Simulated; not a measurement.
# CHSi (quartet): from Hartree-Fock to the top rungs at distance Si1–C2 = 2.344 Å, 6-31G, part 2 of 2

Gaussian basis; 6-31G, core rule «outside noble gas», up to 6 orbitals frozen. Earlier steps stand in the parts before.

## Step 11: CASSCF and MRCISD+Q, 5 electrons in 5 orbitals

in.yaml

```yaml
crystal:
  periodic: [false, false, false]
  atoms:
    - {symbol: Si, position_ang: [0.000000, 0.044610, 0.759716]}
    - {symbol: C, position_ang: [0.000000, -0.153034, -1.575937]}
    - {symbol: H, position_ang: [0.000000, 0.580538, -2.389914]}
basis:
  gaussian: {orbitals: 6-31G}
magnetization: {spin_polarized: false, initial_magnetization: 3}
correlation: {method: fic_mrcisd_q, electrons: outside_noble_gas, active_space: {window: {electrons: 5, orbitals: 5}}}
```

Command:

```sh
dft run in.yaml --threads 1 --pin off --events-out ev --progress --plain --max-ram 2560MiB --backend cpu
```

Output (excerpt; [...] marks lines left out):

```text
Functional definition: HF
  name "HF"
  cite "Fock, Z. Phys. 61, 126 (1930) doi:10.1007/BF01340294"
  parent pbe
[...]
299 factors; integrals over basis functions are off by at most 2.8e-4 eV
[...]
mean field -8901.92040542 eV, -327.1395409610 hartree, gradient 3.7e-6 eV, S^2 3.750000; 10 other end points of the search recorded, 0 dependent functions left out
reference -8901.92040542 eV, -327.1395409610 hartree; 12, 9 occupied and 12, 15 virtual orbitals, 299 factors
state -8902.55192184 eV, -327.1627487612 hartree
contracted CI cycle   1: correlation 0.00000000 eV, 0.0000000000 hartree, residual 1.02e1 eV
contracted CI cycle   2: correlation -2.15038477 eV, -0.0790251828 hartree, residual 2.33e0 eV
contracted CI cycle   3: correlation -2.28744064 eV, -0.0840618929 hartree, residual 7.01e-1 eV
[...]
contracted CI cycle   3: correlation -2.50823890 eV, -0.0921760794 hartree, residual 7.10e-1 eV
contracted CI cycle   4: correlation -2.52522496 eV, -0.0928003055 hartree, residual 2.82e-1 eV
contracted CI cycle   5: correlation -2.52814993 eV, -0.0929077962 hartree, residual 1.10e-1 eV
contracted CI cycle   6: correlation -2.52857316 eV, -0.0929233497 hartree, residual 4.24e-2 eV
contracted CI cycle   7: correlation -2.52863842 eV, -0.0929257480 hartree, residual 1.93e-2 eV
contracted CI cycle   8: correlation -2.52865143 eV, -0.0929262261 hartree, residual 7.78e-3 eV
contracted CI cycle   9: correlation -2.52865331 eV, -0.0929262952 hartree, residual 2.85e-3 eV
contracted CI cycle  10: correlation -2.52865354 eV, -0.0929263037 hartree, residual 1.06e-3 eV
state -8902.27057121 eV, -327.1524093162 hartree; corrected -8904.99162270 eV, -327.2524061141 hartree
state -8902.55192184 eV, -327.1627487612 hartree; corrected -8905.03891980 eV, -327.2541442505 hartree
Total energy: -8905.03891980 eV, -327.2541442505 hartree
```

It took 1.6 s on 1 thread of AMD EPYC 7R13, shared host.

From the report: 17 determinants; active occupations 1.93, 1.00, 1.00, 1.00, 0.07.

## Step 12: CASSCF and NEVPT2, 5 electrons in 5 orbitals

in.yaml: that of step 11 with these lines changed.

```diff
@@ -9,2 +9,2 @@
 magnetization: {spin_polarized: false, initial_magnetization: 3}
-correlation: {method: fic_mrcisd_q, electrons: outside_noble_gas, active_space: {window: {electrons: 5, orbitals: 5}}}
+correlation: {method: sc_nevpt2, electrons: outside_noble_gas, active_space: {window: {electrons: 5, orbitals: 5}}}
```

Same command.

Output (excerpt; [...] marks lines left out):

```text
Functional definition: HF
  name "HF"
  cite "Fock, Z. Phys. 61, 126 (1930) doi:10.1007/BF01340294"
  parent pbe
[...]
299 factors; integrals over basis functions are off by at most 2.8e-4 eV
[...]
mean field -8901.92040542 eV, -327.1395409610 hartree, gradient 3.7e-6 eV, S^2 3.750000; 10 other end points of the search recorded, 0 dependent functions left out
reference -8901.92040542 eV, -327.1395409610 hartree; 12, 9 occupied and 12, 15 virtual orbitals, 299 factors
state -8902.55192184 eV, -327.1627487612 hartree
state -8902.55192184 eV, -327.1627487612 hartree; corrected -8904.31296455 eV, -327.2274658872 hartree
state -8902.27057121 eV, -327.1524093162 hartree
state -8902.27057121 eV, -327.1524093162 hartree; corrected -8904.24288474 eV, -327.2248905017 hartree
state -8902.55192184 eV, -327.1627487612 hartree; corrected -8904.31296455 eV, -327.2274658872 hartree
Total energy: -8904.31296455 eV, -327.2274658872 hartree
```

Run time: 0.94 s. Hardware: 1 thread of AMD EPYC 7R13, shared host.

From the report: 17 determinants; active occupations 1.93, 1.00, 1.00, 1.00, 0.07.

## Step 13: CASSCF and MRCISD+Q, 9 electrons in 9 orbitals

in.yaml: that of step 12 with these lines changed.

```diff
@@ -9,2 +9,2 @@
 magnetization: {spin_polarized: false, initial_magnetization: 3}
-correlation: {method: sc_nevpt2, electrons: outside_noble_gas, active_space: {window: {electrons: 5, orbitals: 5}}}
+correlation: {method: fic_mrcisd_q, electrons: outside_noble_gas, active_space: {window: {electrons: 9, orbitals: 9}, shells: [{species: C, l: s, shell: 2}, {species: C, l: p, shell: 2}, {species: H, l: s, shell: 1}, {species: Si, l: s, shell: 3}, {species: Si, l: p, shell: 3}]}}
```

Launched as before.

Output (excerpt; [...] marks lines left out):

```text
Functional definition: HF
  name "HF"
  cite "Fock, Z. Phys. 61, 126 (1930) doi:10.1007/BF01340294"
  parent pbe
[...]
507 factors; integrals over basis functions are off by at most 6.6e-8 eV
[...]
mean field -8901.92046635 eV, -327.1395432000 hartree, gradient 4.4e-6 eV, S^2 3.750000; 10 other end points of the search recorded, 0 dependent functions left out
reference -8901.92046635 eV, -327.1395432000 hartree; 12, 9 occupied and 12, 15 virtual orbitals, 507 factors
state -8903.83326859 eV, -327.2098373856 hartree
contracted CI cycle   1: correlation 0.00000000 eV, 0.0000000000 hartree, residual 7.54e0 eV
contracted CI cycle   2: correlation -1.14255072 eV, -0.0419879647 hartree, residual 1.72e0 eV
contracted CI cycle   3: correlation -1.19714004 eV, -0.0439940850 hartree, residual 3.76e-1 eV
contracted CI cycle   4: correlation -1.19976809 eV, -0.0440906639 hartree, residual 8.74e-2 eV
contracted CI cycle   5: correlation -1.19991365 eV, -0.0440960133 hartree, residual 2.06e-2 eV
contracted CI cycle   6: correlation -1.19992203 eV, -0.0440963213 hartree, residual 5.26e-3 eV
contracted CI cycle   7: correlation -1.19992256 eV, -0.0440963408 hartree, residual 1.27e-3 eV
state -8903.83326859 eV, -327.2098373856 hartree; corrected -8905.06846114 eV, -327.2552298749 hartree
Total energy: -8905.06846114 eV, -327.2552298749 hartree
Checks for a lower state left out: starts, orbital_swaps
```

Run time: 3 s. Hardware: 1 thread of AMD EPYC 7R13, shared host; peak memory 0.35 GiB.

From the report: 3,528 determinants; active occupations 1.98, 1.97, 1.92, 1.00, 1.00, 0.98, 0.08, 0.06, 0.02.

## Step 14: CASSCF and NEVPT2, 9 electrons in 9 orbitals

in.yaml

```yaml
crystal:
  periodic: [false, false, false]
  atoms:
    - {symbol: Si, position_ang: [0.000000, 0.044610, 0.759716]}
    - {symbol: C, position_ang: [0.000000, -0.153034, -1.575937]}
    - {symbol: H, position_ang: [0.000000, 0.580538, -2.389914]}
basis:
  gaussian: {orbitals: 6-31G}
magnetization: {spin_polarized: false, initial_magnetization: 3}
correlation: {method: sc_nevpt2, electrons: outside_noble_gas, active_space: {window: {electrons: 9, orbitals: 9}, shells: [{species: C, l: s, shell: 2}, {species: C, l: p, shell: 2}, {species: H, l: s, shell: 1}, {species: Si, l: s, shell: 3}, {species: Si, l: p, shell: 3}]}}
```

The command is unchanged.

Output (excerpt; [...] marks lines left out):

```text
Functional definition: HF
  name "HF"
  cite "Fock, Z. Phys. 61, 126 (1930) doi:10.1007/BF01340294"
  parent pbe
[...]
507 factors; integrals over basis functions are off by at most 6.6e-8 eV
[...]
mean field -8901.92046635 eV, -327.1395432000 hartree, gradient 4.4e-6 eV, S^2 3.750000; 10 other end points of the search recorded, 0 dependent functions left out
reference -8901.92046635 eV, -327.1395432000 hartree; 12, 9 occupied and 12, 15 virtual orbitals, 507 factors
state -8903.83326859 eV, -327.2098373856 hartree
state -8903.83326859 eV, -327.2098373856 hartree; corrected -8904.75222245 eV, -327.2436083172 hartree
Total energy: -8904.75222245 eV, -327.2436083172 hartree
Checks for a lower state left out: starts, orbital_swaps
```

It took 1.8 s on 1 thread of AMD EPYC 7R13, shared host.

From the report: 3,528 determinants; active occupations 1.98, 1.97, 1.92, 1.00, 1.00, 0.98, 0.08, 0.06, 0.02.

## Step 15: Full CI

in.yaml

```yaml
crystal:
  periodic: [false, false, false]
  atoms:
    - {symbol: Si, position_ang: [0.000000, 0.044610, 0.759716]}
    - {symbol: C, position_ang: [0.000000, -0.153034, -1.575937]}
    - {symbol: H, position_ang: [0.000000, 0.580538, -2.389914]}
basis:
  gaussian: {orbitals: 6-31G}
magnetization: {spin_polarized: false, initial_magnetization: 3}
correlation: {method: fci, electrons: outside_noble_gas}
```

Command:

```sh
dft run in.yaml --threads 2 --pin off --events-out ev --progress --plain --max-ram 15360MiB --backend cuda --devices 0, --max-vram 18GiB
```

Output (excerpt; [...] marks lines left out):

```text
Functional definition: HF
  name "HF"
  cite "Fock, Z. Phys. 61, 126 (1930) doi:10.1007/BF01340294"
  parent pbe
[...]
507 factors; integrals over basis functions are off by at most 6.6e-8 eV
[...]
mean field -8901.92046635 eV, -327.1395432000 hartree, gradient 4.4e-6 eV, S^2 3.750000; 10 other end points of the search recorded, 0 dependent functions left out
[...]
determinant -8901.92046635 eV, -327.1395432000 hartree, with singles and doubles -8904.95319131 eV, -327.2509937866 hartree
determinant -8901.75422727 eV, -327.1334340266 hartree, with singles and doubles -8904.77571176 eV, -327.2444715333 hartree
determinant -8898.95693949 eV, -327.0306355965 hartree, with singles and doubles -8901.71981729 eV, -327.1321694830 hartree
determinant -8901.92046635 eV, -327.1395432000 hartree, with singles and doubles -8904.95372111 eV, -327.2510132565 hartree
determinant -8901.75422727 eV, -327.1334340266 hartree, with singles and doubles -8904.77967617 eV, -327.2446172229 hartree
6 core orbitals not correlated: weight in the atoms' cores, before any rotation towards them, 1.000 or more for the frozen orbitals, at most 0.000 for the correlated occupied ones
reference -8901.92046635 eV, -327.1395432000 hartree; 6, 3 occupied and 12, 15 virtual orbitals, 507 factors
state -8905.08135938 eV, -327.2557038764 hartree
Total energy: -8905.08135938 eV, -327.2557038764 hartree
```

It took 8.5 s on 1 × H100 (card shared with other runs) with 2 threads of AMD EPYC 7R13, shared host; peak host memory 0.81 GiB.

From the report: 7,588,672 determinants, symmetry A''.

## Step 16: Natural occupations

Natural occupations of the FCI state about the gap (report; correlated orbitals 1 to 10): 1.970, 1.953, 1.906, 0.998, 0.994, 0.973, 0.078, 0.059, 0.026, 0.008. The count of effectively unpaired electrons, Σ n²(2 − n)², is 3.08; a single determinant of this spin has 3.

## Step 17: Misses and costs

The yardstick is full CI for this spin, exact in this basis with these frozen cores. Rows without a time come out of other runs: HF, MP2 and CCSD of CCSD(T), CCSDT of CCSDT(Q), CASSCF and MRCISD of the multireference runs.

Differences are taken before rounding.

| method | energy from the lowest RHF (meV) | from FCI (meV) | time |
| --- | --- | --- | --- |
| RHF | 0.0 | +3161.0 |  |
| UHF | -107.7 | +3053.3 |  |
| RMP2 | -2271.9 | +889.1 |  |
| UMP2 | -2283.6 | +877.3 |  |
| CISD | -2884.7 | +276.2 | 0.79 s |
| RCCSD | -3033.3 | +127.6 |  |
| UCCSD | -3035.9 | +125.1 |  |
| RCCSD(T) | -3116.0 | +44.9 | 1.5 s |
| UCCSD(T) | -3115.8 | +45.1 | 1.5 s |
| BCCD(T) | -3113.1 | +47.8 | 1.6 s |
| RCCSDT | -3151.4 | +9.5 |  |
| UCCSDT | -3152.1 | +8.8 |  |
| RCCSDT(Q) | -3159.5 | +1.5 | 3.9 s |
| UCCSDT(Q) | -3161.2 | -0.3 | 3.6 s |
| RCCSDTQ | -3160.5 | +0.4 | 22 s (GPU) |
| UCCSDTQ | -3161.1 | -0.1 | 23 s (GPU) |
| CASSCF pair | -631.5 | +2529.4 |  |
| NEVPT2 pair | -2392.6 | +768.4 | 0.94 s |
| MRCISD pair | -2936.5 | +224.4 |  |
| MRCISD+Q pair | -3118.5 | +42.4 | 1.6 s |
| CASSCF valence | -1912.9 | +1248.1 |  |
| NEVPT2 valence | -2831.8 | +329.1 | 1.8 s |
| MRCISD valence | -3112.8 | +48.2 |  |
| MRCISD+Q valence | -3148.1 | +12.9 | 3 s |
| FCI | -3161.0 | 0 | 8.5 s (GPU) |

Some runs used a GPU and others CPU threads alone; cost is compared among the CPU runs only.

Among the levels timed on like hardware, those that no quicker one beats, quickest first: CISD (0.79 s, +276.2 meV); RCCSD(T) (1.5 s, +44.9 meV); MRCISD+Q pair (1.6 s, +42.4 meV); MRCISD+Q valence (3 s, +12.9 meV); UCCSDT(Q) (3.6 s, -0.3 meV).

## Step 18: Outcome

The summary covers parts 1 to 2.

| quantity | value |
| --- | --- |
| FCI below the RHF energy | -3.1610 eV |
| RMP2 from FCI | +889.1 meV |
| UMP2 from FCI | +877.3 meV |
| RCCSD from FCI | +127.6 meV |
| RCCSD(T) from FCI | +44.9 meV |
| UCCSD(T) from FCI | +45.1 meV |
| RCCSDT(Q) from FCI | +1.5 meV |
| UCCSDT(Q) from FCI | -0.3 meV |
| NEVPT2 pair from FCI | +768.4 meV |
| MRCISD+Q pair from FCI | +42.4 meV |
| NEVPT2 valence from FCI | +329.1 meV |
| levels within 1 kcal/mol (43 meV) | RCCSDT, UCCSDT, RCCSDT(Q), UCCSDT(Q), RCCSDTQ, UCCSDTQ, MRCISD+Q pair, MRCISD+Q valence |
| T1 diagnostic | 0.039 |
| effectively unpaired electrons | 3.08 |

In words: RCCSD(T) misses by +44.9 meV, 1.4 % of the correlation energy. One determinant dominates. Of the multireference levels listed MRCISD+Q valence comes nearest in total energy (+12.9 meV), which doesn't show that its space is the better one. These misses are within one basis, not against nature; the frozen cores of restricted and unrestricted runs differ, which can shift their rows.

For cost: UCCSDT(Q) gets within 0.3 meV in 3.6 s; the quickest level in the cost chart, CISD, takes 0.79 s and misses by 276.2 meV.
